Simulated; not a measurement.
# C₂H₇N: energies up the ladder

The task, for C₂H₇N: energies up the ladder.

Program: an electronic-structure code. Level of theory: the levels named in each step. These are calculated values, not measurements.

## 1. The system as given

Bond lengths: C1–C2 1.523 Å, C2–N3 1.455 Å, C1–H4 1.087 Å, C1–H5 1.086 Å, C1–H6 1.088 Å, C2–H7 1.105 Å, C2–H8 1.094 Å, N3–H9 1.014 Å, N3–H10 1.015 Å. Angles (14 of 15 angles, heavy atoms first): C1–C2–N3 109.8°, C1–C2–H7 109.2°, C1–C2–H8 109.6°, N3–C2–H7 113.1°, N3–C2–H8 107.3°, C2–C1–H4 110.4°, C2–C1–H5 109.8°, C2–C1–H6 110.4°, C2–N3–H9 110.6°, C2–N3–H10 110.0°, H7–C2–H8 107.7°, H4–C1–H5 109.1°, H4–C1–H6 108.7°, H5–C1–H6 108.5°.

As a file:

```xyz
10

C     1.2067    0.4488    0.0390
C     0.0754   -0.5633   -0.0881
N    -1.2076    0.1173   -0.0029
H     2.1686   -0.0390   -0.0965
H     1.0918    1.2246   -0.7129
H     1.1884    0.9156    1.0219
H     0.2027   -1.3476    0.6794
H     0.1232   -1.0459   -1.0685
H    -1.9703   -0.5441   -0.0991
H    -1.3016    0.5705    0.9005
```

## 2. A rough first relaxation, PBE-D4/def2-SVP

Contents of input.yaml:

```yaml
crystal:
  periodic: [false, false, false]
  atoms:
    - { symbol: C, position_ang: [1.20673, 0.44879, 0.03902] }
    - { symbol: C, position_ang: [0.0754, -0.56332, -0.08806] }
    - { symbol: "N", position_ang: [-1.20757, 0.11734, -0.00291] }
    - { symbol: H, position_ang: [2.16863, -0.03902, -0.09653] }
    - { symbol: H, position_ang: [1.0918, 1.22455, -0.71293] }
    - { symbol: H, position_ang: [1.18844, 0.91564, 1.02192] }
    - { symbol: H, position_ang: [0.20267, -1.34758, 0.67938] }
    - { symbol: H, position_ang: [0.12319, -1.04589, -1.06849] }
    - { symbol: H, position_ang: [-1.97025, -0.5441, -0.09906] }
    - { symbol: H, position_ang: [-1.3016, 0.57051, 0.90052] }
basis:
  gaussian: { orbitals: def2-SVP }
hamiltonian:
  xc: pbe
  dispersion: d4
relax:
  f_tol: 0.03
  max_steps: 200
```

Launch:

```console
> dft run input.yaml --threads 4 --pin off --max-ram 10240MiB --backend cpu --events-out ev --progress --plain --runs-dir out
```

Further steps of the session: Relaxation, PBE0-D4/def2-TZVPP; Frequencies, PBE0-D4/def2-TZVPP; Single point, PBE-D4/def2-TZVPP; Single point, r2SCAN-D4/def2-TZVPP; Single point, B3LYP-D4/def2-TZVPP; Single point, wB97M-V/def2-TZVPP; Single point, B2PLYP/def2-TZVPP; Single point, LDA/def2-TZVPP; Single point, PBE0-D4/def2-SVP; Single point, PBE-D4/def2-SVP; Single point, CCSD(T)/def2-TZVPP; Single point, MP2/def2-QZVPP; The cation of multiplicity 2 at the same geometry, PBE0-D4/def2-TZVPP; The cation of multiplicity 2 at the same geometry, PBE-D4/def2-TZVPP; The cation of multiplicity 2 at the same geometry, r2SCAN-D4/def2-TZVPP; The cation of multiplicity 2 at the same geometry, B3LYP-D4/def2-TZVPP; The cation of multiplicity 2 at the same geometry, wB97M-V/def2-TZVPP; The cation of multiplicity 2 at the same geometry, B2PLYP/def2-TZVPP; The cation of multiplicity 2 at the same geometry, CCSD(T)/def2-TZVPP; The cation of multiplicity 2 at the same geometry, MP2/def2-QZVPP.

Q: Predict the outcome of this session. Wanted: C1–C2 at PBE0-D4/def2-TZVPP; C2–N3 at PBE0-D4/def2-TZVPP; frequencies at PBE0-D4/def2-TZVPP; vertical ionisation energy, CCSD(T)/CBS.

The runs gave:

| quantity | value |
| --- | --- |
| C1–C2 at PBE0-D4/def2-TZVPP | 1.514 Å |
| C2–N3 at PBE0-D4/def2-TZVPP | 1.456 Å |
| frequencies at PBE0-D4/def2-TZVPP | 238 to 3614 cm⁻¹ |
| vertical ionisation energy, CCSD(T)/CBS | 9.677 eV |

**Reading.** Against the measured dipole moment of C2H7N, 1.22 D (NIST CCCBDB Release 22 (SRD 101), experimental dipoles), the calculated 1.25 D is off by +2.5 %. That is PBE0-D4/def2-TZVPP. No mode is imaginary, so the geometry is a minimum. For the vertical ionisation energy, MP2/def2-QZVPP comes nearest to CCSD(T)/CBS (+0.12 eV) and r2SCAN-D4/def2-TZVPP is farthest (-0.44 eV). Against the measured ionisation energy of C2H7N, 9 eV (quoted in “Experimental and Theoretical Investigations of the Fragmentation of Ethylenediamine Induced by Low-Energy (<10 eV) Electrons”, 2023, pmc:10780159), the calculated 9.68 eV is off by +0.68 eV. The calculated value is vertical, without zero-point energy; a measured adiabatic one lies lower.

**Sources of the measured values.**

From NIST CCCBDB Release 22 (SRD 101), experimental dipoles, for the gas of C2H7N: dipole moment 1.22 D.

“Experimental and Theoretical Investigations of the Fragmentation of Ethylenediamine Induced by Low-Energy (<10 eV) Electrons”, 2023, pmc:10780159 quotes, for the gas of C2H7N: ionisation energy 9 eV.

Time and hardware: 21 of the runs behind this (inputs of 10 atoms) needed 0.74 s to 2.5 min of wall time each (median 4.4 s), on 4 threads of Arm Neoverse N1. For example: PBE-D4/def2-SVP single point, 0.74 s; LDA/def2-TZVPP single point, 1 s; B3LYP-D4/def2-TZVPP single point, 2.1 s; wB97M-V/def2-TZVPP single point, 6.3 s; PBE0-D4/def2-TZVPP relaxation, 18 s; PBE0-D4/def2-TZVPP vibrational analysis, 2 min. This isn't a like-for-like benchmark. The hosts were shared, so the times are rough. The program was a development build.
